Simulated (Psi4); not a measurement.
# M06-L/cc-pVTZ run of ClF (chlorine monofluoride)

What is the energy change on altering one bond length of ClF (chlorine monofluoride) at M06-L/cc-pVTZ? 

Program for the calculation: Psi4 1.11.

1 further run of the same task is left out (it didn't finish).

**Experimental background.**

NIST CCCBDB quotes, for the gas: dipole moment 0.88 D.

The results are compared with them further down.

**1. The structure to begin with**

ClF has 2 atoms, charge 0, and is taken as a singlet. SMILES: `FCl`. Geometry: relaxed at PBE0-D4/def2-TZVP.

Bond lengths: F1–Cl2 1.620 Å.

**2. The energy at M06-L/cc-pVTZ**

Input file calc.inp:

```
memory 2200 mb

molecule geom {
  0 1
  F      0.000000     0.000000     0.031290
  Cl     0.000000     0.000000     1.650960
  symmetry c1
}

set basis cc-pVTZ
set puream true
set e_convergence 1e-09
set d_convergence 1e-08
set scf_type pk
set dft_radial_points 99
set dft_spherical_points 590

energy("m06-l")
print_variables()
```

Started as:

```sh
$ psi4 -n 1 calc.inp calc.out
```

calc.out, shortened:

```text
[...]
  Running in c1 symmetry.
[...]
  Nuclear repulsion =   49.988030421326577
[...]
  Multiplicity = 1
[...]
  Nalpha       = 13
  Nbeta        = 13
[...]
    Number of basis functions: 64
[...]
   @RKS iter   1:  -559.96440448447208   -1.02360e-01   4.34804e-03 DIIS/ADIIS
[...]
   @RKS iter  10:  -559.98459707493942   -9.09495e-13   1.55112e-09 DIIS
[...]
    Orbital Energies [Eh]
    ---------------------
    Doubly Occupied:
       1A   -101.274544     2A    -24.558832     3A     -9.485356
       4A     -7.202374     5A     -7.180878     6A     -7.180878
       7A     -1.220295     8A     -0.796792     9A     -0.509053
      10A     -0.443066    11A     -0.443066    12A     -0.293487
      13A     -0.293487
[...]
  @RKS Final Energy:  -559.98459707493942
   => Energetics <=
    Nuclear Repulsion Energy =             49.9880304213265774
    One-Electron Energy =                -873.7377183055032219
    Two-Electron Energy =                 302.4159657250586406
    DFT Exchange-Correlation Energy =     -38.6508749158214187
    Empirical Dispersion Energy =           0.0000000000000000
    VV10 Nonlocal Energy =                  0.0000000000000000
    Total Energy =                       -559.9845970749394155
[...]
 Multipole Moments:
 ------------------------------------------------------------------------------------
     Multipole            Electronic (a.u.)      Nuclear  (a.u.)        Total (a.u.)
 ------------------------------------------------------------------------------------
 L = 1.  Multiply by 2.5417464519 to convert [e a0] to [Debye]
 Dipole X            :          0.0000000            0.0000000            0.0000000
 Dipole Y            :          0.0000000            0.0000000            0.0000000
 Dipole Z            :         -0.1507723            0.4680760            0.3173037
 Magnitude           :                                                    0.3173037
[...]
```

Wall time 14 s (1 thread of Intel Xeon at 2.50GHz (Skylake/Cascade Lake), shared host); peak memory 0.91 GiB.

**3. The distorted shape: energy and gradient at M06-L/cc-pVTZ**

Input file job.in:

```
memory 2200 mb

molecule {
  0 1
  F
  Cl 1 r2

  r2 = 2.1056
  units angstrom
  symmetry c1
  no_reorient
  no_com
}

set {
  basis                cc-pVTZ
  puream               true
  e_convergence        1e-09
  d_convergence        1e-08
  scf_type             pk
  dft_radial_points    99
  dft_spherical_points 590
}

e, wfn = gradient("m06-l", return_wfn=True)
oeprop(wfn, "MULLIKEN_CHARGES", "MAYER_INDICES", "QUADRUPOLE")
print_variables()
```

Started as:

```sh
$ psi4 -i job.in -o job.out -n 1
```

job.out, shortened:

```text
[...]
  Running in c1 symmetry.
[...]
  Nuclear repulsion =   38.451801497202702
[...]
  Multiplicity = 1
[...]
  Nalpha       = 13
  Nbeta        = 13
[...]
    Number of basis functions: 64
[...]
   @RKS iter   1:  -559.87759196309321   -3.07433e-01   5.99122e-03 ADIIS/DIIS
[...]
   @RKS iter  12:  -559.93458071527039   -4.54747e-13   8.62473e-10 DIIS
[...]
  @RKS Final Energy:  -559.93458071527039
   => Energetics <=
    Nuclear Repulsion Energy =             38.4518014972027018
    One-Electron Energy =                -850.7810592049356728
    Two-Electron Energy =                 290.9010581617076241
    DFT Exchange-Correlation Energy =     -38.5063811692450741
    Empirical Dispersion Energy =           0.0000000000000000
    VV10 Nonlocal Energy =                  0.0000000000000000
    Total Energy =                       -559.9345807152703856
[...]
  -Total Gradient:
     Atom            X                  Y                   Z
    ------   -----------------  -----------------  -----------------
       1        0.000000000000     0.000000000000    -0.074625520493
       2       -0.000000000000     0.000000000000     0.074614449701
[...]
 Multipole Moments:
 ------------------------------------------------------------------------------------
     Multipole            Electronic (a.u.)      Nuclear  (a.u.)        Total (a.u.)
 ------------------------------------------------------------------------------------
 L = 1.  Multiply by 2.5417464519 to convert [e a0] to [Debye]
 Dipole X            :          0.0000000            0.0000000            0.0000000
 Dipole Y            :         -0.0000000            0.0000000           -0.0000000
 Dipole Z            :          0.0197041            0.6085072            0.6282113
 Magnitude           :                                                    0.6282113
 L = 2.  Multiply by 1.3450342976 to convert [e a0^2] to [Debye ang]
 Quadrupole XX       :        -12.9953546            0.0000000          -12.9953546
 Quadrupole XY       :          0.0000000            0.0000000            0.0000000
[...]
  Mulliken Charges: (a.u.)
   Center  Symbol    Alpha    Beta     Spin     Total
       1     F     4.59583  4.59583  0.00000 -0.19167
       2    CL     8.40417  8.40417  0.00000  0.19167
   Total alpha = 13.00000, Total beta = 13.00000, Total charge = -0.00000
  Mayer Bond Indices:
[...]
```

It took 29 s on 1 thread of Intel Xeon at 2.50GHz (Skylake/Cascade Lake), shared host; peak memory 0.89 GiB.

**4. What came out**

At M06-L/cc-pVTZ:

```
                                                          quantity          value
                                         first shape: total energy  -559.98460 Eh
                                        first shape: dipole moment         0.81 D
                                          first shape: HOMO energy       -7.99 eV
                                          first shape: LUMO energy       -3.84 eV
                                        first shape: HOMO–LUMO gap        4.15 eV
                                     distorted shape: total energy  -559.93458 Eh
                                    distorted shape: dipole moment         1.60 D
                                      distorted shape: HOMO energy       -9.06 eV
                                      distorted shape: LUMO energy       -7.73 eV
                                    distorted shape: HOMO–LUMO gap        1.33 eV
                         distorted shape: largest force on an atom     3.837 eV/Å
energy change with the F1–Cl2 bond stretched from 1.620 to 2.106 Å       1.361 eV
```

**Reading.** With the F1–Cl2 bond stretched from 1.620 to 2.106 Å the energy rises by 1.36 eV (131 kJ/mol). The first shape isn't relaxed at this level, so the change isn't measured from a minimum. The measured dipole moment is 0.88 D (NIST CCCBDB); the computed value is 0.07 D (8 %) too low.
